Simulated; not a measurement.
Given:

PdS:
```xyz
16
Lattice="6.5120 0.0000 0.0000 0.0000 6.5120 0.0000 0.0000 0.0000 6.6680" Properties=species:S:1:pos:R:3 pbc="T T T"
Pd     3.4547     4.8369     0.0000
Pd     3.0573     1.6750     0.0000
Pd     1.6750     3.4547     3.3340
Pd     4.8369     3.0573     3.3340
Pd     0.0000     0.0000     5.0010
Pd     0.0000     0.0000     1.6670
Pd     3.2560     0.0000     3.3340
Pd     0.0000     3.2560     0.0000
S      1.2592     2.0022     5.1499
S      5.2528     4.5098     1.5181
S      4.5098     1.2592     1.8159
S      2.0022     5.2528     4.8521
S      5.2528     4.5098     5.1499
S      1.2592     2.0022     1.5181
S      2.0022     5.2528     1.8159
S      4.5098     1.2592     4.8521
```

This is the PBE-relaxed structure.

Problem. All from the unnamed program at the PBE level (PAW), unless another level is named. Predict the electronic character.

Solution. no gap, with almost no states at the Fermi level (zero-gap or semimetallic).

Problem. Predict the formation energy from the elements (no fitted shifts).

Solution. -0.38 eV/atom.

Space group P4_2/m. The first step of the workflow began from a Materials Project structure, measured or hypothetical; the Crystallography Open Database files this formula in space group No. 84, but the cells were not matched. Whether it is the stable phase at ambient conditions was not checked. Symmetry was held in the PBE relaxation; its stability against distortions is not shown here. The run is not spin-polarised. The measured gap is 1.56 eV (optical gap; temperature not stated; as given in Muhammad Ali Ehsan, Huang Nay Ming, Vickie McKee et al., New Journal of Chemistry (2014), doi:10.1039/c4nj00564c), which this level misses. The references are the lowest solids computed at this level, not always the standard phases. Scalar-relativistic: spin–orbit coupling is off unless named, which matters more the heavier the elements.

Potentials: the later of the program's two PAW sets.
